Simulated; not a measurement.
# MgNaH (singlet): PBE, r2SCAN, PBE0, B3LYP, r2SCAN0 over a scan of the angle Na1–Mg2–H3, cc-pVTZ

Aim: run MgNaH (singlet) with these functionals over a scan of the angle Na1–Mg2–H3, and hold them against the top wave-function level at the same points.

Program: an electronic-structure code, Gaussian basis. Level of theory: cc-pVTZ, all electrons in the functionals. These are calculated values, not measurements.

The runs, in order: PBE, r2SCAN, PBE0, B3LYP, r2SCAN0, at 66.6°; 87.7°; 103.3°; 123.6°; 136.5°; 158.6°; 180.0°.

26 further runs of the same task are left out: 14 for a known fault of the program, 9 that didn't finish, 3 set aside as unsound or not needed. Runs told in other sessions of the task aren't counted.

### Step 1. The geometry

The geometry derives from a PBE0/def2-TZVP stationary point (not a proven minimum). One angle is set to the value named; bond lengths are kept.

3 atoms, charge 0, spin multiplicity 1.

Atoms are counted from 1 here; the program's logs count them from 0.

Bond lengths: Na1–Mg2 3.016 Å, Mg2–H3 1.747 Å. Angles: Na1–Mg2–H3 180.0°.

No dispersion term is added. B3LYP takes the VWN-RPA correlation.

The geometry shown and the zero of energy belong to the point 180.0°. The yardstick, FCI, and other wave-function levels (R restricted, U unrestricted, valence and pair active spaces) come from earlier runs.

### Step 2. PBE, 66.6°

in.yaml reads:

```yaml
crystal:
  periodic: [false, false, false]
  atoms:
    - {symbol: Na, position_ang: [1.290585, 0.000000, 0.887794]}
    - {symbol: Mg, position_ang: [-1.230293, 0.000000, -0.768113]}
    - {symbol: H, position_ang: [0.230196, 0.000000, -1.727476]}
basis:
  gaussian: {orbitals: cc-pVTZ}
magnetization: {spin_polarized: true, initial_magnetization: 0}
hamiltonian: {xc: {name: PBE}}
output: {orbitals: {seedname: orbitals}}
```

Run with:

```bash
$ dft run in.yaml --threads 1 --pin off --events-out ev --progress --plain --max-ram 2393MiB
```

The program printed, shortened:

```text
Functional definition: PBE
  name "PBE"
  cite "Perdew, Burke & Ernzerhof, Phys. Rev. Lett. 77, 3865 (1996) doi:10.1103/PhysRevLett.77.3865"
  parent pbe
[...]
598 factors; their error is unknown
[...]
mean field -9869.04845501 eV, -362.6808412404 hartree, gradient 1.9e-5 eV, S^2 0.525397; 11 other end points of the search recorded, 0 dependent functions left out
reference -9869.04850716 eV, -362.6808431569 hartree; 12, 12 occupied and 70, 70 virtual orbitals, 598 factors
Total energy: -9869.04850716 eV, -362.6808431569 hartree
```

It took 14 s on 1 thread of Intel Xeon at 2.60GHz, shared host.

From the report: ⟨S²⟩ of the determinant 0.525 (pure singlet: 0.00). The determinant of PBE (⟨S²⟩ 0.53) is far from a pure spin state, so its energy mixes those of several spin states; that is harmless only where they are near-degenerate.

### Step 3. PBE, 87.7°

in.yaml reads:

```yaml
crystal:
  periodic: [false, false, false]
  atoms:
    - {symbol: Na, position_ang: [1.113550, 0.000000, 1.120244]}
    - {symbol: Mg, position_ang: [-1.061529, 0.000000, -0.969228]}
    - {symbol: H, position_ang: [0.198619, 0.000000, -2.179779]}
basis:
  gaussian: {orbitals: cc-pVTZ}
magnetization: {spin_polarized: true, initial_magnetization: 0}
hamiltonian: {xc: {name: PBE}}
output: {orbitals: {seedname: orbitals}}
```

The command is unchanged.

The program printed, shortened:

```text
Functional definition: PBE
  name "PBE"
  cite "Perdew, Burke & Ernzerhof, Phys. Rev. Lett. 77, 3865 (1996) doi:10.1103/PhysRevLett.77.3865"
  parent pbe
[...]
598 factors; their error is unknown
[...]
mean field -9869.16771637 eV, -362.6852240143 hartree, gradient 6.1e-6 eV, S^2 0.134099; 7 other end points of the search recorded, 0 dependent functions left out
reference -9869.16776767 eV, -362.6852258996 hartree; 12, 12 occupied and 70, 70 virtual orbitals, 598 factors
Total energy: -9869.16776767 eV, -362.6852258996 hartree
```

Run time: 14 s. Hardware: 1 thread of Intel Xeon at 2.60GHz, shared host.

From the report: ⟨S²⟩ of the determinant 0.134 (pure singlet: 0.00).

### Step 4. PBE, 103.3°

in.yaml reads:

```yaml
crystal:
  periodic: [false, false, false]
  atoms:
    - {symbol: Na, position_ang: [0.958069, 0.000000, 1.268143]}
    - {symbol: Mg, position_ang: [-0.913311, 0.000000, -1.097189]}
    - {symbol: H, position_ang: [0.170887, 0.000000, -2.467561]}
basis:
  gaussian: {orbitals: cc-pVTZ}
magnetization: {spin_polarized: true, initial_magnetization: 0}
hamiltonian: {xc: {name: PBE}}
output: {orbitals: {seedname: orbitals}}
```

The command is unchanged.

The program printed, shortened:

```text
Functional definition: PBE
  name "PBE"
  cite "Perdew, Burke & Ernzerhof, Phys. Rev. Lett. 77, 3865 (1996) doi:10.1103/PhysRevLett.77.3865"
  parent pbe
[...]
598 factors; their error is unknown
[...]
mean field -9869.35574995 eV, -362.6921341209 hartree, gradient 7.2e-6 eV, S^2 0.000000; 3 other end points of the search recorded, 0 dependent functions left out
reference -9869.35580035 eV, -362.6921359732 hartree; 12, 12 occupied and 70, 70 virtual orbitals, 598 factors
Total energy: -9869.35580035 eV, -362.6921359732 hartree
```

Run time: 6 s. Hardware: 1 thread of Intel Xeon at 2.60GHz, shared host.

From the report: ⟨S²⟩ of the determinant 0.000 (pure singlet: 0.00).

### Step 5. PBE, 123.6°

in.yaml reads:

```yaml
crystal:
  periodic: [false, false, false]
  atoms:
    - {symbol: Na, position_ang: [0.729674, 0.000000, 1.425107]}
    - {symbol: Mg, position_ang: [-0.695586, 0.000000, -1.232992]}
    - {symbol: H, position_ang: [0.130149, 0.000000, -2.772982]}
basis:
  gaussian: {orbitals: cc-pVTZ}
magnetization: {spin_polarized: true, initial_magnetization: 0}
hamiltonian: {xc: {name: PBE}}
output: {orbitals: {seedname: orbitals}}
```

The command is unchanged.

The program printed, shortened:

```text
Functional definition: PBE
  name "PBE"
  cite "Perdew, Burke & Ernzerhof, Phys. Rev. Lett. 77, 3865 (1996) doi:10.1103/PhysRevLett.77.3865"
  parent pbe
[...]
598 factors; their error is unknown
[...]
mean field -9869.58346043 eV, -362.7005023269 hartree, gradient 1.8e-5 eV, S^2 0.000000; 3 other end points of the search recorded, 0 dependent functions left out
reference -9869.58351187 eV, -362.7005042171 hartree; 12, 12 occupied and 70, 70 virtual orbitals, 598 factors
Total energy: -9869.58351187 eV, -362.7005042171 hartree
```

It took 3.9 s on 1 thread of Intel Xeon at 2.60GHz, shared host.

From the report: ⟨S²⟩ of the determinant 0.000 (pure singlet: 0.00).

### Step 6. PBE, 136.5°

in.yaml reads:

```yaml
crystal:
  periodic: [false, false, false]
  atoms:
    - {symbol: Na, position_ang: [0.572184, 0.000000, 1.501926]}
    - {symbol: Mg, position_ang: [-0.545454, 0.000000, -1.299456]}
    - {symbol: H, position_ang: [0.102058, 0.000000, -2.922458]}
basis:
  gaussian: {orbitals: cc-pVTZ}
magnetization: {spin_polarized: true, initial_magnetization: 0}
hamiltonian: {xc: {name: PBE}}
output: {orbitals: {seedname: orbitals}}
```

The command is unchanged.

The program printed, shortened:

```text
Functional definition: PBE
  name "PBE"
  cite "Perdew, Burke & Ernzerhof, Phys. Rev. Lett. 77, 3865 (1996) doi:10.1103/PhysRevLett.77.3865"
  parent pbe
[...]
598 factors; their error is unknown
[...]
mean field -9869.69729223 eV, -362.7046855683 hartree, gradient 2.3e-5 eV, S^2 0.000000; 2 other end points of the search recorded, 0 dependent functions left out
reference -9869.69734425 eV, -362.7046874802 hartree; 12, 12 occupied and 70, 70 virtual orbitals, 598 factors
Total energy: -9869.69734425 eV, -362.7046874802 hartree
```

Wall time 3 s (1 thread of Intel Xeon at 2.60GHz, shared host).

From the report: ⟨S²⟩ of the determinant 0.000 (pure singlet: 0.00).

### Step 7. PBE, 158.6°

in.yaml reads:

```yaml
crystal:
  periodic: [false, false, false]
  atoms:
    - {symbol: Na, position_ang: [0.265181, 0.000000, 2.548112]}
    - {symbol: Mg, position_ang: [-0.294808, 0.000000, -0.415547]}
    - {symbol: H, position_ang: [0.029626, 0.000000, -2.132565]}
basis:
  gaussian: {orbitals: cc-pVTZ}
magnetization: {spin_polarized: true, initial_magnetization: 0}
hamiltonian: {xc: {name: PBE}}
output: {orbitals: {seedname: orbitals}}
```

Same command.

The program printed, shortened:

```text
Functional definition: PBE
  name "PBE"
  cite "Perdew, Burke & Ernzerhof, Phys. Rev. Lett. 77, 3865 (1996) doi:10.1103/PhysRevLett.77.3865"
  parent pbe
[...]
598 factors; their error is unknown
[...]
mean field -9869.82545078 eV, -362.7093953082 hartree, gradient 3.1e-5 eV, S^2 0.000000; 3 other end points of the search recorded, 0 dependent functions left out
reference -9869.82550335 eV, -362.7093972402 hartree; 12, 12 occupied and 70, 70 virtual orbitals, 598 factors
Total energy: -9869.82550335 eV, -362.7093972402 hartree
```

Wall time 3.1 s (1 thread of Intel Xeon at 2.60GHz, shared host).

From the report: ⟨S²⟩ of the determinant 0.000 (pure singlet: 0.00).

### Step 8. PBE, 180.0°

in.yaml reads:

```yaml
crystal:
  periodic: [false, false, false]
  atoms:
    - {symbol: Na, position_ang: [0.000000, 0.000000, 2.593200]}
    - {symbol: Mg, position_ang: [0.000000, 0.000000, -0.422900]}
    - {symbol: H, position_ang: [0.000000, 0.000000, -2.170300]}
basis:
  gaussian: {orbitals: cc-pVTZ}
hamiltonian: {xc: {name: PBE}}
output: {orbitals: {seedname: orbitals}}
```

Same command.

The program printed, shortened:

```text
Functional definition: PBE
  name "PBE"
  cite "Perdew, Burke & Ernzerhof, Phys. Rev. Lett. 77, 3865 (1996) doi:10.1103/PhysRevLett.77.3865"
  parent pbe
[...]
598 factors; their error is unknown
[...]
mean field -9869.86653753 eV, -362.7109052184 hartree, gradient 2.3e-5 eV, S^2 0.000000; 0 other end points of the search recorded, 0 dependent functions left out
reference -9869.86659025 eV, -362.7109071560 hartree; 12, 12 occupied and 70, 70 virtual orbitals, 598 factors
Total energy: -9869.86659025 eV, -362.7109071560 hartree
```

Run time: 1.5 s. Hardware: 1 thread of Intel Xeon at 2.60GHz, shared host.

### Step 9. r2SCAN, 66.6°

in.yaml reads:

```yaml
crystal:
  periodic: [false, false, false]
  atoms:
    - {symbol: Na, position_ang: [1.290585, 0.000000, 0.887794]}
    - {symbol: Mg, position_ang: [-1.230293, 0.000000, -0.768113]}
    - {symbol: H, position_ang: [0.230196, 0.000000, -1.727476]}
basis:
  gaussian: {orbitals: cc-pVTZ}
magnetization: {spin_polarized: true, initial_magnetization: 0}
hamiltonian: {xc: {name: r2SCAN}}
```

The command is unchanged.

The program printed, shortened:

```text
Functional definition: r2SCAN
  name "r2SCAN"
  cite "Furness, Kaplan, Ning, Perdew & Sun, J. Phys. Chem. Lett. 11, 8208 (2020) doi:10.1021/acs.jpclett.0c02405"
  cite "Furness, Kaplan, Ning, Perdew & Sun, J. Phys. Chem. Lett. 11, 9248 (2020) doi:10.1021/acs.jpclett.0c03077"
  parent r2scan
[...]
598 factors; their error is unknown
[...]
mean field -9874.06278886 eV, -362.8651146105 hartree, gradient 1.5e-5 eV, S^2 0.657189; 7 other end points of the search recorded, 0 dependent functions left out
reference -9874.06282900 eV, -362.8651160854 hartree; 12, 12 occupied and 70, 70 virtual orbitals, 598 factors
Total energy: -9874.06282900 eV, -362.8651160854 hartree
```

Run time: 22 s. Hardware: 1 thread of Intel Xeon at 2.60GHz, shared host.

From the report: ⟨S²⟩ of the determinant 0.657 (pure singlet: 0.00). The determinant of r2SCAN (⟨S²⟩ 0.66) is far from a pure spin state, so its energy mixes those of several spin states; that is harmless only where they are near-degenerate.

### Step 10. r2SCAN, 87.7°

in.yaml reads:

```yaml
crystal:
  periodic: [false, false, false]
  atoms:
    - {symbol: Na, position_ang: [1.113550, 0.000000, 1.120244]}
    - {symbol: Mg, position_ang: [-1.061529, 0.000000, -0.969228]}
    - {symbol: H, position_ang: [0.198619, 0.000000, -2.179779]}
basis:
  gaussian: {orbitals: cc-pVTZ}
magnetization: {spin_polarized: true, initial_magnetization: 0}
hamiltonian: {xc: {name: r2SCAN}}
```

The command is unchanged.

The program printed, shortened:

```text
Functional definition: r2SCAN
  name "r2SCAN"
  cite "Furness, Kaplan, Ning, Perdew & Sun, J. Phys. Chem. Lett. 11, 8208 (2020) doi:10.1021/acs.jpclett.0c02405"
  cite "Furness, Kaplan, Ning, Perdew & Sun, J. Phys. Chem. Lett. 11, 9248 (2020) doi:10.1021/acs.jpclett.0c03077"
  parent r2scan
[...]
598 factors; their error is unknown
[...]
mean field -9874.09821673 eV, -362.8664165607 hartree, gradient 1.2e-5 eV, S^2 0.488029; 6 other end points of the search recorded, 0 dependent functions left out
reference -9874.09825749 eV, -362.8664180585 hartree; 12, 12 occupied and 70, 70 virtual orbitals, 598 factors
Total energy: -9874.09825749 eV, -362.8664180585 hartree
```

It took 15 s on 1 thread of Intel Xeon at 2.60GHz, shared host.

From the report: ⟨S²⟩ of the determinant 0.488 (pure singlet: 0.00).

### Step 11. r2SCAN, 103.3°

in.yaml reads:

```yaml
crystal:
  periodic: [false, false, false]
  atoms:
    - {symbol: Na, position_ang: [0.958069, 0.000000, 1.268143]}
    - {symbol: Mg, position_ang: [-0.913311, 0.000000, -1.097189]}
    - {symbol: H, position_ang: [0.170887, 0.000000, -2.467561]}
basis:
  gaussian: {orbitals: cc-pVTZ}
magnetization: {spin_polarized: true, initial_magnetization: 0}
hamiltonian: {xc: {name: r2SCAN}}
output: {forces: true}
```

Launched as before.

The program printed:

```text
Functional definition: r2SCAN
  name "r2SCAN"
  cite "Furness, Kaplan, Ning, Perdew & Sun, J. Phys. Chem. Lett. 11, 8208 (2020) doi:10.1021/acs.jpclett.0c02405"
  cite "Furness, Kaplan, Ning, Perdew & Sun, J. Phys. Chem. Lett. 11, 9248 (2020) doi:10.1021/acs.jpclett.0c03077"
  parent r2scan
  parameter k0 = 0.174
  parameter k1 = 0.065
  parameter a1 = 4.9479
  exchange = r2scan_x(k0 = k0, k1 = k1, a1 = a1)
  correlation = r2scan_c
598 factors; their error is unknown
mean field evaluation 1: about -9873.0728 eV, gradient 9.6e0 eV
mean field evaluation 2: about -9869.6238 eV, gradient 1.5e1 eV
mean field evaluation 4: about -9874.0294 eV, gradient 2.9e0 eV
mean field evaluation 8: about -9874.2177 eV, gradient 3.3e-2 eV
mean field evaluation 16: about -9874.1922 eV, gradient 1.4e-5 eV
mean field evaluation 32: about -9871.2606 eV, gradient 4.3e0 eV
mean field evaluation 64: about -9874.1918 eV, gradient 3.6e-1 eV
mean field -9874.22316307 eV, -362.8710082540 hartree, gradient 2.8e-5 eV, S^2 0.310331; 6 other end points of the search recorded, 0 dependent functions left out
the calculation of the forces begins
reference -9874.22320333 eV, -362.8710097335 hartree; 12, 12 occupied and 70, 70 virtual orbitals, 598 factors
Total energy: -9874.22320333 eV, -362.8710097335 hartree
Atom 0 at     0.958069     0.000000     1.268143 Å, force    -0.062346    -0.000000     0.212128 eV/Å
Atom 1 at    -0.913311     0.000000    -1.097189 Å, force     0.196111     0.000000     0.120961 eV/Å
Atom 2 at     0.170887     0.000000    -2.467561 Å, force    -0.133765    -0.000000    -0.333088 eV/Å
Dipole moment:     0.348671     0.000000     0.707058 e Å
```

Wall time 17 s (1 thread of Intel Xeon at 2.60GHz, shared host).

From the report: ⟨S²⟩ of the determinant 0.310 (pure singlet: 0.00).

### Step 12. r2SCAN, 123.6°

in.yaml reads:

```yaml
crystal:
  periodic: [false, false, false]
  atoms:
    - {symbol: Na, position_ang: [0.729674, 0.000000, 1.425107]}
    - {symbol: Mg, position_ang: [-0.695586, 0.000000, -1.232992]}
    - {symbol: H, position_ang: [0.130149, 0.000000, -2.772982]}
basis:
  gaussian: {orbitals: cc-pVTZ}
magnetization: {spin_polarized: true, initial_magnetization: 0}
hamiltonian: {xc: {name: r2SCAN}}
```

Launched as before.

The program printed, shortened:

```text
Functional definition: r2SCAN
  name "r2SCAN"
  cite "Furness, Kaplan, Ning, Perdew & Sun, J. Phys. Chem. Lett. 11, 8208 (2020) doi:10.1021/acs.jpclett.0c02405"
  cite "Furness, Kaplan, Ning, Perdew & Sun, J. Phys. Chem. Lett. 11, 9248 (2020) doi:10.1021/acs.jpclett.0c03077"
  parent r2scan
[...]
598 factors; their error is unknown
[...]
mean field -9874.42855580 eV, -362.8785562974 hartree, gradient 8.4e-6 eV, S^2 0.013114; 8 other end points of the search recorded, 0 dependent functions left out
reference -9874.42859569 eV, -362.8785577635 hartree; 12, 12 occupied and 70, 70 virtual orbitals, 598 factors
Total energy: -9874.42859569 eV, -362.8785577635 hartree
```

Wall time 26 s (1 thread of Intel Xeon at 2.60GHz, shared host).

From the report: ⟨S²⟩ of the determinant 0.013 (pure singlet: 0.00).

### Step 13. r2SCAN, 136.5°

in.yaml reads:

```yaml
crystal:
  periodic: [false, false, false]
  atoms:
    - {symbol: Na, position_ang: [0.572184, 0.000000, 1.501926]}
    - {symbol: Mg, position_ang: [-0.545454, 0.000000, -1.299456]}
    - {symbol: H, position_ang: [0.102058, 0.000000, -2.922458]}
basis:
  gaussian: {orbitals: cc-pVTZ}
magnetization: {spin_polarized: true, initial_magnetization: 0}
hamiltonian: {xc: {name: r2SCAN}}
output: {forces: true}
```

Launched as before.

The program printed, shortened:

```text
Functional definition: r2SCAN
  name "r2SCAN"
  cite "Furness, Kaplan, Ning, Perdew & Sun, J. Phys. Chem. Lett. 11, 8208 (2020) doi:10.1021/acs.jpclett.0c02405"
  cite "Furness, Kaplan, Ning, Perdew & Sun, J. Phys. Chem. Lett. 11, 9248 (2020) doi:10.1021/acs.jpclett.0c03077"
  parent r2scan
[...]
598 factors; their error is unknown
[...]
reference -9874.54940476 eV, -362.8829974150 hartree; 12, 12 occupied and 70, 70 virtual orbitals, 598 factors
Total energy: -9874.54940476 eV, -362.8829974150 hartree
Atom 0 at     0.572184     0.000000     1.501926 Å, force    -0.124514    -0.000000     0.110922 eV/Å
Atom 1 at    -0.545454     0.000000    -1.299456 Å, force     0.346367    -0.000000     0.063153 eV/Å
Atom 2 at     0.102058     0.000000    -2.922458 Å, force    -0.221853     0.000000    -0.174075 eV/Å
Dipole moment:     0.181619    -0.000000     1.077181 e Å
```

Wall time 11 s (1 thread of Intel Xeon at 2.60GHz, shared host).

From the report: ⟨S²⟩ of the determinant 0.000 (pure singlet: 0.00).

### Step 14. r2SCAN, 158.6°

in.yaml reads:

```yaml
crystal:
  periodic: [false, false, false]
  atoms:
    - {symbol: Na, position_ang: [0.265181, 0.000000, 2.548112]}
    - {symbol: Mg, position_ang: [-0.294808, 0.000000, -0.415547]}
    - {symbol: H, position_ang: [0.029626, 0.000000, -2.132565]}
basis:
  gaussian: {orbitals: cc-pVTZ}
magnetization: {spin_polarized: true, initial_magnetization: 0}
hamiltonian: {xc: {name: r2SCAN}}
```

Same command.

The program printed, shortened:

```text
Functional definition: r2SCAN
  name "r2SCAN"
  cite "Furness, Kaplan, Ning, Perdew & Sun, J. Phys. Chem. Lett. 11, 8208 (2020) doi:10.1021/acs.jpclett.0c02405"
  cite "Furness, Kaplan, Ning, Perdew & Sun, J. Phys. Chem. Lett. 11, 9248 (2020) doi:10.1021/acs.jpclett.0c03077"
  parent r2scan
[...]
598 factors; their error is unknown
[...]
mean field -9874.68657143 eV, -362.8880381971 hartree, gradient 1.2e-5 eV, S^2 0.000000; 3 other end points of the search recorded, 0 dependent functions left out
reference -9874.68660933 eV, -362.8880395898 hartree; 12, 12 occupied and 70, 70 virtual orbitals, 598 factors
Total energy: -9874.68660933 eV, -362.8880395898 hartree
```

Run time: 6.5 s. Hardware: 1 thread of Intel Xeon at 2.60GHz, shared host.

From the report: ⟨S²⟩ of the determinant 0.000 (pure singlet: 0.00).

### Step 15. r2SCAN, 180.0°

in.yaml reads:

```yaml
crystal:
  periodic: [false, false, false]
  atoms:
    - {symbol: Na, position_ang: [0.000000, 0.000000, 2.593200]}
    - {symbol: Mg, position_ang: [0.000000, 0.000000, -0.422900]}
    - {symbol: H, position_ang: [0.000000, 0.000000, -2.170300]}
basis:
  gaussian: {orbitals: cc-pVTZ}
hamiltonian: {xc: {name: r2SCAN}}
```

Launched as before.

The program printed, shortened:

```text
Functional definition: r2SCAN
  name "r2SCAN"
  cite "Furness, Kaplan, Ning, Perdew & Sun, J. Phys. Chem. Lett. 11, 8208 (2020) doi:10.1021/acs.jpclett.0c02405"
  cite "Furness, Kaplan, Ning, Perdew & Sun, J. Phys. Chem. Lett. 11, 9248 (2020) doi:10.1021/acs.jpclett.0c03077"
  parent r2scan
[...]
598 factors; their error is unknown
[...]
mean field -9874.73082079 eV, -362.8896643312 hartree, gradient 4.9e-5 eV, S^2 0.000000; 0 other end points of the search recorded, 0 dependent functions left out
reference -9874.73083912 eV, -362.8896650047 hartree; 12, 12 occupied and 70, 70 virtual orbitals, 598 factors
Total energy: -9874.73083912 eV, -362.8896650047 hartree
```

Run time: 2.5 s. Hardware: 1 thread of Intel Xeon at 2.60GHz, shared host.

(Part 1 of 3 ends here.)
